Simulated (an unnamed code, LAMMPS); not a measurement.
How well does each level of theory give the surface energy (computed: mean of the (100), (110) and (111) faces) of bcc Ta?

Reference value: 2.90 J/m² (measured, temperature not stated, averaged over many facets (from liquid surface tension), our sources range from 2.90 to 3.15; as tabulated in Bhattarai et al. (2019), arXiv:1904.00263).

```json
[
 {"level (code)": "Lennard-Jones jacobson2022 (LAMMPS)", "value (J/m²)": "5.84", "difference (%)": "+101"},
 {"level (code)": "Morse jacobson2022 (LAMMPS)", "value (J/m²)": "6.37", "difference (%)": "+120"},
 {"level (code)": "SNAP Ta06A.snap (LAMMPS)", "value (J/m²)": "2.53", "difference (%)": "-12.8"},
 {"level (code)": "LDA (unnamed code)", "value (J/m²)": "2.86", "difference (%)": "-1.4"},
 {"level (code)": "PBE (unnamed code)", "value (J/m²)": "2.53", "difference (%)": "-12.8"},
 {"level (code)": "r²SCAN (unnamed code)", "value (J/m²)": "2.74", "difference (%)": "-5.5"},
 {"level (code)": "HSE06 (unnamed code)", "value (J/m²)": "2.76", "difference (%)": "-4.8"}
]
```

Leaving aside Lennard-Jones jacobson2022 (doubt noted below), Morse jacobson2022 (doubt noted below): Any of these levels can be the nearest once the reference is moved by up to 10.0 % (a margin picked here for doubts on the reference and the settings, and for temperature and zero-point motion) and values within 1.7 % count as equal. Within 30 %: SNAP Ta06A.snap, LDA, PBE, r²SCAN, HSE06.

Density-functional levels without +SOC have no spin–orbit coupling. Computed faces are unreconstructed. Lennard-Jones jacobson2022, Morse jacobson2022: pair potentials favour close packing, so symmetry can be all that holds this lattice. HSE06: exact exchange on metals is sensitive to the k mesh and can open a false gap. Values are at the level's own relaxed cell; HSE06 at the r²SCAN cell. The unnamed code's density-functional and Hartree–Fock values are scalar-relativistic unless marked +SOC, with PAW data made under PBE.

Empirical potentials (Lennard-Jones jacobson2022, Morse jacobson2022) are fitted to chosen data: where that held the value shown, agreement is built in, and what lay outside the fit can be far off. Machine-learned potentials (SNAP Ta06A.snap) are trained on DFT data: a solid inside that data is no test of them.

Differences are worked out from the printed values.

The unnamed code is a first-principles code.
